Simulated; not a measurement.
C$_{2}$H$_{4}$FN, closed shell: a pair in one relaxed arrangement.

Input (in.yaml):

```yaml
crystal:
  periodic: [false, false, false]
  atoms:
    - {symbol: C, position_ang: [-0.094787, 0.224268, -2.430534]}
    - {symbol: N, position_ang: [-0.263775, 0.821079, -3.394277]}
    - {symbol: H, position_ang: [0.060961, -0.324378, -1.520696]}
    - {symbol: C, position_ang: [0.049658, -0.103045, 1.522882]}
    - {symbol: F, position_ang: [0.248321, -0.933212, 0.429652]}
    - {symbol: H, position_ang: [-0.762605, -0.511804, 2.125062]}
    - {symbol: H, position_ang: [-0.210280, 0.894605, 1.164890]}
    - {symbol: H, position_ang: [0.972508, -0.067613, 2.103024]}
basis:
  gaussian: {orbitals: "def2-TZVPPD.json"}
hamiltonian: {xc: {name: B3LYP}, dispersion: d4}
```

The basis file named in the input lies beside it (Basis Set Exchange, JSON).

Run by:

```bash
dft run in.yaml --threads 4 --pin off --events-out ev --progress --plain --max-ram 9574MiB
```

The run's output:

```
Functional definition: B3LYP
  name "B3LYP"
  cite "Stephens, Devlin, Chabalowski & Frisch, J. Phys. Chem. 98, 11623 (1994) doi:10.1021/j100096a001"
  cite "Becke, Phys. Rev. A 38, 3098 (1988) doi:10.1103/PhysRevA.38.3098"
  cite "Lee, Yang & Parr, Phys. Rev. B 37, 785 (1988) doi:10.1103/PhysRevB.37.785"
  cite "Vosko, Wilk & Nusair, Can. J. Phys. 58, 1200 (1980) doi:10.1139/p80-159"
  parameter a0 = 0.2
  parameter ax = 0.72
  parameter ac = 0.81
  exchange = (1 - a0 - ax)*slater_x + ax*b88_x + a0*exact_x
  correlation = (1 - ac)*vwn_rpa_c + ac*lyp_c
960 factors; their error is unknown
mean field evaluation 1: about -6341.6513 eV, gradient 5.5e1 eV
mean field evaluation 2: about -6333.8409 eV, gradient 7.9e1 eV
mean field evaluation 4: about -6347.8456 eV, gradient 3.0e0 eV
mean field evaluation 8: about -6347.8626 eV, gradient 1.3e-1 eV
mean field evaluation 16: about -6347.8579 eV, gradient 3.6e-5 eV
mean field -6347.85792927 eV, -233.2794761680 hartree, gradient 3.5e-5 eV, S^2 0.000000; 0 other end points of the search recorded, 0 dependent functions left out
reference -6347.85821066 eV, -233.2794865090 hartree; 16, 16 occupied and 203, 203 virtual orbitals, 960 factors
Total energy: -6347.96363711 eV, -233.2833608593 hartree
```

The run took about 1.6 s on 4 CPU threads of an Arm Neoverse V2 (shared host).
